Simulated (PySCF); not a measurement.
# r2SCAN/STO-6G run of HBS (hydrogen boron sulfide)

What is the vertical ionisation energy of HBS (hydrogen boron sulfide) at r2SCAN/STO-6G? Input form: a Python script.

Program for the calculation: PySCF 2.14.0.

9 further runs of the same task are left out: 9 set aside as unsound or not needed.

**1. Starting point**

HBS has 3 atoms, charge 0, and is taken as a singlet. SMILES: `B=S`. Geometry: relaxed at PBE0-D4/def2-TZVP.

Bond lengths: B1–S2 1.598 Å, B1–H3 1.175 Å. Angles: S2–B1–H3 180.0°.

**2. The energy at r2SCAN/STO-6G**

The input, input.py:

```python
# hydrogen boron sulfide
from pyscf import gto, dft

system = gto.M(
    atom='''
B     -0.073057    -0.027514     0.254641
S      0.754322     0.278999    -2.632937
H     -0.681265    -0.251485     2.378277
''',
    unit='bohr',
    charge=0,
    max_memory=1860,
    spin=0,
    verbose=4,
    basis='sto-6g',
)

mf = dft.RKS(system, xc='r2scan')
mf.conv_tol = 1e-10
mf.grids.level = 5
mf.kernel()
if not mf.converged:
    mf = mf.newton().run(mf.mo_coeff, mf.mo_occ)

energy = mf.e_tot
print('E(%s) = %.9f' % ('R2SCAN', energy))
```

Started as:

```bash
$ OMP_NUM_THREADS=1 python input.py
```

The log of the run:

```text
PySCF version 2.14.0

[INPUT] num. atoms = 3
[INPUT] num. electrons = 22
[INPUT] charge = 0
[INPUT] spin (= nelec alpha-beta = 2S) = 0
[INPUT] symmetry False subgroup None
[INPUT] Mole.unit = bohr
[INPUT] Symbol           X                Y                Z      unit          X                Y                Z       unit  Magmom
[INPUT]  1 B     -0.038660099498  -0.014559781781   0.134750214166 AA   -0.073057000000  -0.027514000000   0.254641000000 Bohr   0.0
[INPUT]  2 S      0.399170012096   0.147639912669  -1.393290258188 AA    0.754322000000   0.278999000000  -2.632937000000 Bohr   0.0
[INPUT]  3 H     -0.360509912597  -0.133080130888   1.258529989655 AA   -0.681265000000  -0.251485000000   2.378277000000 Bohr   0.0

nuclear repulsion = 31.8010775572594
number of shells = 9
number of NR pGTOs = 90
number of NR cGTOs = 15
basis = sto-6g
ecp = {}

******** <class 'pyscf.dft.rks.RKS'> ********
method = RKS
initial guess = minao
damping factor = 0
level_shift factor = 0
DIIS = <class 'pyscf.scf.diis.CDIIS'>
diis_start_cycle = 1
diis_space = 8
diis_damp = 0
SCF conv_tol = 1e-10
SCF conv_tol_grad = None
SCF max_cycles = 50
direct_scf = True
direct_scf_tol = 1e-13
XC library pyscf.dft.libxc version 7.0.0
    S. Lehtola, C. Steigemann, M. J.T. Oliveira, and M. A.L. Marques.,  SoftwareX 7, 1–5 (2018)
XC functionals = r2scan
    J. W. Furness, A. D. Kaplan, J. Ning, J. P. Perdew, and J. Sun.,  J. Phys. Chem. Lett. 11, 8208-8215 (2020)
    J. W. Furness, A. D. Kaplan, J. Ning, J. P. Perdew, and J. Sun.,  J. Phys. Chem. Lett. 11, 9248-9248 (2020)
    J. W. Furness, A. D. Kaplan, J. Ning, J. P. Perdew, and J. Sun.,  J. Phys. Chem. Lett. 11, 8208-8215 (2020)
    J. W. Furness, A. D. Kaplan, J. Ning, J. P. Perdew, and J. Sun.,  J. Phys. Chem. Lett. 11, 9248-9248 (2020)
radial grids:
    Treutler-Ahlrichs [JCP 102, 346 (1995); DOI:10.1063/1.469408] (M4) radial grids

becke partition: Becke, JCP 88, 2547 (1988); DOI:10.1063/1.454033
pruning grids: <function nwchem_prune>
grids dens level: 5
symmetrized grids: False
atomic radii adjust function: <function treutler_atomic_radii_adjust>
small_rho_cutoff = 0
Set gradient conv threshold to 1e-05
Initial guess from minao.
tot grids = 109752
init E= -422.065001430908
  HOMO = -0.276902424029935  LUMO = -0.00177177331010089  gap/eV = 7.48669
cycle= 1 E= -422.127049536639  delta_E= -0.062  |g|= 0.31  |ddm|= 2.33
  HOMO = -0.166913595621464  LUMO = 0.0705767336881514  gap/eV = 6.46244
cycle= 2 E= -421.614170670961  delta_E= 0.513  |g|= 1.28  |ddm|= 1.94
  HOMO = -0.170937633283382  LUMO = 0.0814238652281468  gap/eV = 6.86711
cycle= 3 E= -422.165160286224  delta_E= -0.551  |g|= 0.0385  |ddm|= 1.46
  HOMO = -0.173914000911304  LUMO = 0.0793238040715655  gap/eV = 6.89095
cycle= 4 E= -422.165689885913  delta_E= -0.00053  |g|= 0.00397  |ddm|= 0.0485
  HOMO = -0.173833046160397  LUMO = 0.0795665752654958  gap/eV = 6.89535
cycle= 5 E= -422.165694919121  delta_E= -5.03e-06  |g|= 0.00101  |ddm|= 0.00405
  HOMO = -0.173929345692437  LUMO = 0.0795353098471038  gap/eV = 6.89712
cycle= 6 E= -422.165695307272  delta_E= -3.88e-07  |g|= 9.37e-05  |ddm|= 0.0013
  HOMO = -0.173925131726177  LUMO = 0.0795450573220052  gap/eV = 6.89728
cycle= 7 E= -422.165695310398  delta_E= -3.13e-09  |g|= 7.5e-06  |ddm|= 0.000118
  HOMO = -0.173925079050367  LUMO = 0.079545844867843  gap/eV = 6.89730
cycle= 8 E= -422.165695310417  delta_E= -1.99e-11  |g|= 1.46e-07  |ddm|= 1.01e-05
  HOMO = -0.173925046801193  LUMO = 0.0795458501325388  gap/eV = 6.89729
Extra cycle  E= -422.165695310417  delta_E= 2.84e-13  |g|= 4.51e-07  |ddm|= 7.84e-07
converged SCF energy = -422.165695310417
E(R2SCAN) = -422.165695310
```

Run time: 2.4 s. Hardware: 1 thread of Arm Neoverse V1, shared host; peak memory 0.17 GiB.

**3. The doublet cation at the same level**

The input, input.py:

```python
from pyscf import gto, dft

mol = gto.M(
    atom='''
B       -0.038660      -0.014560       0.134750
S        0.399170       0.147640      -1.393290
H       -0.360510      -0.133080       1.258530
''',
    verbose=3,
    spin=1,
    charge=1,
    max_memory=1860,
    basis='sto-6g',
)

ks = dft.UKS(mol)
ks.xc = 'r2scan'
ks.grids.level = 5
ks.conv_tol = 1e-10
ks.kernel()
if not ks.converged:
    ks = ks.newton().run(ks.mo_coeff, ks.mo_occ)

energy = ks.e_tot
print('E = %.10f Eh' % energy)
```

Started as:

```bash
$ OMP_NUM_THREADS=1 python input.py
```

The log of the run:

```text
WARN: HOMO -0.276902501682932 >= LUMO -0.276902501682934

converged SCF energy = -421.818868903147  <S^2> = 0.75295575  2S+1 = 2.0029536
E = -421.8188689031 Eh
```

Wall time 4.2 s (1 thread of Arm Neoverse V1, shared host); peak memory 0.18 GiB.

**4. Outcome**

Level: r2SCAN/STO-6G.

| quantity | value |
| --- | --- |
| singlet HBS: total energy | -422.16570 Eh |
| singlet HBS: dipole moment | 0.22 D |
| singlet HBS: HOMO energy | -4.73 eV |
| singlet HBS: LUMO energy | 2.16 eV |
| singlet HBS: HOMO–LUMO gap | 6.90 eV |
| doublet cation: total energy | -421.81887 Eh |
| doublet cation: HOMO energy (highest over α and β) | -14.78 eV |
| doublet cation: LUMO energy (lowest over α and β) | -13.90 eV |
| doublet cation: ⟨S²⟩ | 0.753 |
| vertical ionisation energy (to the doublet cation) | 9.438 eV |

In words: The vertical ionisation energy comes to 9.44 eV (218 kcal/mol). −ε(HOMO) before ionisation, 4.73 eV, is 4.70 eV below this ionisation energy. In a minimal basis such a difference can be off by several eV, whatever the method.
